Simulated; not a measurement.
LiTaO3 (R3c, No. 161) was calculated with r²SCAN (PAW).

Numerical settings: plane-wave cutoff 560 eV, 8×8×8 k mesh, Fermi–Dirac smearing 0.01 eV, scalar-relativistic PAW data made under PBE.

Cell (measured lattice):

Space group R3c, hexagonal axes (No. 161); a = b = 5.1540 Å, c = 13.7830 Å, α = β = 90.00°, γ = 120.00°

| atom | site | symmetry | x | y | z |
|---|---|---|---|---|---|
| Li | 6a | 3. | 0.0000 | 0.0000 | 0.2192 |
| Ta | 6a | 3. | 0.0000 | 0.0000 | 0.4991 |
| O | 18b | 1 | 0.0100 | 0.3828 | 0.2635 |
(The calculation used a cell of 10 atoms; values per cell refer to that cell.)

Problem. What does this level give for the band gap and smallest direct gap on the k points sampled?

Solution. 
- band gap: 4.36 eV
- smallest direct gap on the k points sampled: 4.39 eV

Measured, for comparison: band gap 3.93 eV (temperature not stated, no zero-point or thermal correction, experimental column, as cited; as tabulated in Simsek et al. (2012), arXiv:1204.4024).

Note: cell and atoms aren't relaxed at this level (largest force component 0.10 eV/Å, pressure -0.3 GPa).

Spin–orbit coupling is not included.

Computed values are for the static lattice.
